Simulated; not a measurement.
**BH₄ (doublet): inputs that go wrong at distance B1–H4 along a hydrogen transfer = 1.485 Å**

1 input is run for BH₄ (doublet) as typed; the log has to tell whether the result can be used and what must change.

The runs use an electronic-structure code, Gaussian basis; the settings change from run to run.

### 1 The geometry

The geometry derives from fragments relaxed apart (PBE0/def2-TZVP) and kept rigid, so it is no stationary point. A hydrogen atom is moved between rigid fragments.

5 atoms, charge 0, spin multiplicity 2.

Atoms are counted from 1 here; the program's logs count them from 0.

Bond lengths: B1–H2 1.193 Å, B1–H3 1.193 Å. Angles: H2–B1–H3 120.0°.

### 2 Try 1

Input file in.yaml:

```yaml
crystal:
  periodic: [false, false, false]
  atoms:
    - {symbol: B, position_ang: [-0.186104, 0.000000, 0.000000]}
    - {symbol: H, position_ang: [-0.782837, 1.033571, 0.000000]}
    - {symbol: H, position_ang: [-0.782837, -1.033571, 0.000000]}
    - {symbol: H, position_ang: [1.298896, 0.000000, 0.000000]}
    - {symbol: H, position_ang: [2.262896, 0.000000, 0.000000]}
basis:
  gaussian: {orbitals: 6-31G}
magnetization: {spin_polarized: false, initial_magnetization: 9}
correlation: {method: bccd_t, electrons: valence}
scf: {lower_state_search: off}
```

Launch:

```
dft run in.yaml --threads 1 --pin off --events-out ev --progress --plain --max-ram 2393MiB
```

What it wrote:

```text
Functional definition: HF
  name "HF"
  cite "Fock, Z. Phys. 61, 126 (1930) doi:10.1007/BF01340294"
  parent pbe
  exchange = exact_x
  correlation = 0
these checks for a lower state are left out or cut short: stability, starts, cluster_reference, orbital_swaps, neighbouring_geometries, increment
254 factors; integrals over basis functions are off by at most 5.1e-4 eV
mean field evaluation 1: about -508.0524 eV, gradient 1.2e1 eV
mean field evaluation 2: about -508.1210 eV, gradient 1.2e1 eV
mean field evaluation 4: about -509.8753 eV, gradient 5.4e-1 eV
mean field evaluation 8: about -509.8766 eV, gradient 2.3e-4 eV
a density is far from that of the atoms, so the factors are made again for it
274 factors; integrals over basis functions are off by at most 3.2e-4 eV
mean field evaluation 16: about -509.8769 eV, gradient 4.8e-4 eV
mean field -509.87685604 eV, -18.7376288525 hartree, gradient 2.1e-6 eV, S^2 24.750000; 1 other end points of the search recorded, 0 dependent functions left out
reference -509.87685604 eV, -18.7376288525 hartree; 9, 0 occupied and 8, 17 virtual orbitals, 274 factors
second order -0.11287197 eV of doubles, -0.00000000 eV of singles
cycle   1  -0.14186567 eV  change   -2.9e-2 eV  update   1.3e-2
cycle   2  -0.15467491 eV  change   -1.3e-2 eV  update   5.4e-3
cycle   3  -0.15444473 eV  change    2.3e-4 eV  update   1.2e-3
cycle   4  -0.15451474 eV  change   -7.0e-5 eV  update   2.3e-4
cycle   5  -0.15450554 eV  change    9.2e-6 eV  update   3.8e-5
cycle   6  -0.15450864 eV  change   -3.1e-6 eV  update   7.6e-6
perturbative correction -0.00185395 eV, -0.0000681314 hartree
Total energy: -510.03321863 eV, -18.7433750716 hartree
Checks for a lower state left out: stability, starts, cluster_reference, orbital_swaps, neighbouring_geometries, increment
```

Run time: 0.3 s. Hardware: 1 thread of Intel Xeon Platinum 8488C, shared host.

**Diagnosis.** The run converged, which proves nothing about the input. Far too many unpaired electrons are asked for. Its energy belongs to the state of multiplicity 10, not to the doublet that was meant. To mend it, set initial_magnetization to that of the wanted state.

### 3 How the runs ended

```
try                  level      ended                                          cause   time
  1  BCCD(T) on ROHF/6-31G  converged  far too many unpaired electrons are asked for  0.3 s
```

1 converged. The input that converges on a wrong geometry or spin is the dangerous one: no error points at it, so geometry and ⟨S²⟩ have to be checked.
